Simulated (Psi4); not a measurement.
**C4H5N ((Z)-2-Butenenitrile) at HF/6-31G(d) (spherical functions)**

Aim: the energy change on altering one bond length of C4H5N ((Z)-2-Butenenitrile) at HF/6-31G* (spherical functions), from 2 runs. 

The calculation is run with Psi4 1.11.

1 further run of the same task is left out (set aside as unsound or not needed). Runs told in other sessions of the task aren't counted.

**The experiment to reproduce.**

NIST CCCBDB quotes, for the gas: dipole moment 4.08 D.

How close the calculation comes is told below.

## (1) Starting point

The species is C4H5N (10 atoms), meant as a singlet with charge 0. SMILES: `C/C=C\C#N`. The coordinates come from a PBE0-D4/def2-TZVP relaxation.

Bond lengths: C1–C2 1.482 Å, C2–C3 1.335 Å, C3–C4 1.422 Å, C4–N5 1.153 Å, C1–H6 1.090 Å, C1–H7 1.094 Å, C1–H8 1.094 Å, C2–H9 1.087 Å, C3–H10 1.084 Å. Some angles: C1–C2–C3 125.9°, C2–C3–C4 122.8°, C3–C4–N5 179.4°, C1–C2–H9 117.0°, C3–C2–H9 117.1°, C2–C1–H6 112.1°, C2–C1–H7 110.3°, C2–C1–H8 110.3°, C2–C3–H10 121.1°, C4–C3–H10 116.1°.

## (2) Energy and gradient at HF/6-31G(d) (spherical functions)

Input file c4h5n.dat:

```
memory 2.2 GB

molecule mol {
  0 1
  C     -0.874350    -0.903410     0.329390
  C      0.499540    -0.370780     0.490720
  C      1.000340     0.703190    -0.123930
  C      0.245920     1.488860    -1.037750
  N     -0.355550     2.133460    -1.780250
  H     -1.464900    -0.309790    -0.368830
  H     -0.841030    -1.937140    -0.028320
  H     -1.388710    -0.925420     1.295110
  H      1.158350    -0.903380     1.171210
  H      2.020400     1.024390     0.052650
  units angstrom
  symmetry c1
  no_reorient
  no_com
}

set reference rhf
set puream true
set e_convergence 1e-09
set d_convergence 1e-08
set scf_type pk

result = gradient("scf/6-31G*")
```

Command:

```console
$ psi4 -n 1 c4h5n.dat c4h5n.out
```

c4h5n.out:

```text
[...]
  Running in c1 symmetry.
[...]
  Nuclear repulsion =  142.540530378907960
[...]
  Multiplicity = 1
[...]
  Nalpha       = 18
  Nbeta        = 18
[...]
    Number of basis functions: 80
[...]
   @RHF iter   1:  -208.69195912703481   -1.07156e+00   5.36563e-03 ADIIS/DIIS
[...]
   @RHF iter  14:  -208.80726055751396   -1.84741e-12   3.51558e-09 DIIS
[...]
    Orbital Energies [Eh]
    ---------------------
    Doubly Occupied:
       1A    -15.574541     2A    -11.282176     3A    -11.275285
       4A    -11.273537     5A    -11.241751     6A     -1.218338
       7A     -1.115703     8A     -0.985684     9A     -0.842354
      10A     -0.696203    11A     -0.668065    12A     -0.594541
      13A     -0.563949    14A     -0.554980    15A     -0.534506
      16A     -0.504874    17A     -0.459927    18A     -0.375750
[...]
  @RHF Final Energy:  -208.80726055751396
   => Energetics <=
    Nuclear Repulsion Energy =            142.5405303789079596
    One-Electron Energy =                -563.1712545165098618
    Two-Electron Energy =                 211.8234635800879175
    Total Energy =                       -208.8072605575139562
[...]
 Multipole Moments:
 ------------------------------------------------------------------------------------
     Multipole            Electronic (a.u.)      Nuclear  (a.u.)        Total (a.u.)
 ------------------------------------------------------------------------------------
 L = 1.  Multiply by 2.5417464519 to convert [e a0] to [Debye]
 Dipole X            :         -3.6369845            4.2026753            0.5656908
 Dipole Y            :        -34.0823120           32.8624129           -1.2198991
 Dipole Z            :         24.5804597          -23.4124784            1.1679813
 Magnitude           :                                                    1.7811065
[...]
  -Total Gradient:
     Atom            X                  Y                   Z
    ------   -----------------  -----------------  -----------------
       1        0.013870701509     0.006973364236     0.000406686527
       2       -0.016400354858    -0.009720437650     0.000647062679
       3       -0.010802241008     0.014808658775    -0.015809701174
       4        0.028694453707    -0.032603810000     0.036839027536
       5       -0.022279039461     0.023845467057    -0.027479134127
       6       -0.002661123168     0.004055034046    -0.004200918149
       7        0.000111066956    -0.005276262235    -0.001107803730
       8       -0.002336868312    -0.000762107656     0.004804894720
       9        0.004566858187    -0.003422450533     0.004511993125
      10        0.007236546448     0.002102543958     0.001387892595
[...]
```

Run time: 6.6 s. Hardware: 1 thread of Intel Xeon Platinum 8375C at 2.90GHz (Ice Lake), shared host; peak memory 0.27 GiB.

## (3) The distorted shape at the same level

Input file c4h5n.py:

```python
import psi4

psi4.set_memory('2200 MB')
psi4.set_num_threads(1)
psi4.core.set_output_file('output.dat', False)

m = psi4.geometry("""
C     -0.93944711    -2.44955938     1.48590488
C      1.65682872    -1.44303455     1.79077440
C      2.60320356     0.58647461     0.62925423
C      0.46472145     2.81353764    -1.96106329
N     -0.67189212     4.03165510    -3.36418493
H     -2.05542487    -1.32778016     0.16646031
H     -0.87648143    -4.40302597     0.80993095
H     -1.91144664    -2.49115225     3.31085119
H      2.90179919    -2.44950269     3.07671413
H      4.53083759     1.19345464     0.96294207
units bohr
symmetry c1
no_reorient
no_com
""")

psi4.set_options({
    'reference': 'rhf',
    'puream': True,
    'e_convergence': 1e-09,
    'd_convergence': 1e-08,
    'scf_type': 'pk',
})

e, wfn = psi4.gradient('hf/6-31G*', return_wfn=True)
print('gradient / Eh bohr^-1')
print(e.np.round(6))
print(f'energy = {wfn.energy():.10f} Eh')
for k, v in sorted(psi4.core.scalar_variables().items()):
    print(f'{k:45s} {v:18.10f}')
```

Command:

```console
$ python c4h5n.py
```

output.dat:

```text
[...]
  Running in c1 symmetry.
[...]
  Nuclear repulsion =  130.496292246867768
[...]
  Multiplicity = 1
[...]
  Nalpha       = 18
  Nbeta        = 18
[...]
    Number of basis functions: 80
[...]
   @RHF iter   1:  -208.55189218797784   -1.59298e+00   5.95486e-03 ADIIS/DIIS
[...]
   @RHF iter  15:  -208.68512365206834   -1.08002e-12   3.57911e-09 DIIS
[...]
    Orbital Energies [Eh]
    ---------------------
    Doubly Occupied:
       1A    -15.555149     2A    -11.356305     3A    -11.301600
       4A    -11.272255     5A    -11.250908     6A     -1.189375
       7A     -1.118509     8A     -0.974436     9A     -0.785211
      10A     -0.698175    11A     -0.608492    12A     -0.601691
      13A     -0.572424    14A     -0.560491    15A     -0.483063
      16A     -0.454309    17A     -0.447348    18A     -0.415701
[...]
  @RHF Final Energy:  -208.68512365206834
   => Energetics <=
    Nuclear Repulsion Energy =            130.4962922468677675
    One-Electron Energy =                -539.0719530383114488
    Two-Electron Energy =                 199.8905371393753398
    Total Energy =                       -208.6851236520683415
[...]
 Multipole Moments:
 ------------------------------------------------------------------------------------
     Multipole            Electronic (a.u.)      Nuclear  (a.u.)        Total (a.u.)
 ------------------------------------------------------------------------------------
 L = 1.  Multiply by 2.5417464519 to convert [e a0] to [Debye]
 Dipole X            :        -19.6417913           20.5978787            0.9560874
 Dipole Y            :        -17.4901494           15.7880892           -1.7020602
 Dipole Z            :          5.2518946           -3.5531745            1.6987201
 Magnitude           :                                                    2.5878103
[...]
  -Total Gradient:
     Atom            X                  Y                   Z
    ------   -----------------  -----------------  -----------------
       1        0.016557243992     0.009981435637    -0.000781585407
       2        0.005155768031    -0.035664668181     0.029432073067
       3        0.027824079910    -0.004350799362     0.014852414374
       4       -0.035698391027     0.036955556269    -0.043072084246
       5       -0.019761947413     0.021656324590    -0.024761009384
       6       -0.004664345995     0.003016133438    -0.004235300821
       7       -0.000165127886    -0.005563001868    -0.001183459882
       8       -0.002697317066    -0.000891494156     0.004934537910
       9       -0.001266628597    -0.008106949441     0.005681760958
      10        0.014716666050    -0.017032536926     0.019132653432
[...]
```

On the terminal:

```text
gradient / Eh bohr^-1
[[ 0.016557  0.009981 -0.000782]
 [ 0.005156 -0.035665  0.029432]
 [ 0.027824 -0.004351  0.014852]
 [-0.035698  0.036956 -0.043072]
 [-0.019762  0.021656 -0.024761]
 [-0.004664  0.003016 -0.004235]
 [-0.000165 -0.005563 -0.001183]
 [-0.002697 -0.000891  0.004935]
 [-0.001267 -0.008107  0.005682]
 [ 0.014717 -0.017033  0.019133]]
energy = -208.6851236521 Eh
CURRENT ENERGY                                   -208.6851236521
CURRENT REFERENCE ENERGY                         -208.6851236521
DD SOLVATION ENERGY                                 0.0000000000
HF KINETIC ENERGY                                 207.9863981830
HF POTENTIAL ENERGY                              -416.6715218350
HF TOTAL ENERGY                                  -208.6851236521
HF VIRIAL RATIO                                     2.0033594768
NUCLEAR REPULSION ENERGY                          130.4962922469
ONE-ELECTRON ENERGY                              -539.0719530383
PCM POLARIZATION ENERGY                             0.0000000000
PE ENERGY                                           0.0000000000
SCF ITERATION ENERGY                             -208.6851236521
SCF ITERATIONS                                     15.0000000000
SCF TOTAL ENERGY                                 -208.6851236521
TWO-ELECTRON ENERGY                               199.8905371394
```

It took 6.6 s on 1 thread of Intel Xeon Platinum 8375C at 2.90GHz (Ice Lake), shared host; peak memory 0.26 GiB.

## (4) Results

At HF/6-31G* (spherical functions):

| quantity | value |
| --- | --- |
| first shape: total energy | -208.80726 Eh |
| first shape: dipole moment | 4.53 D |
| first shape: HOMO energy | -10.22 eV |
| first shape: LUMO energy | 2.94 eV |
| first shape: HOMO–LUMO gap | 13.16 eV |
| first shape: largest force on an atom | 2.929 eV/Å |
| distorted shape: total energy | -208.68512 Eh |
| distorted shape: dipole moment | 6.58 D |
| distorted shape: HOMO energy | -11.31 eV |
| distorted shape: LUMO energy | 2.23 eV |
| distorted shape: HOMO–LUMO gap | 13.54 eV |
| distorted shape: largest force on an atom | 3.448 eV/Å |
| energy change with the C3–C4 bond stretched from 1.422 to 2.133 Å | 3.324 eV |

With the C3–C4 bond stretched from 1.422 to 2.133 Å the energy rises by 3.32 eV (77 kcal/mol). The first shape isn't relaxed at this level, so the change isn't measured from a minimum. The largest force (first shape) is 2.93 eV/Å: the shape isn't a stationary point for this species at this level. The measured dipole moment is 4.08 D (NIST CCCBDB); the computed value is 0.45 D (11 %) too high.
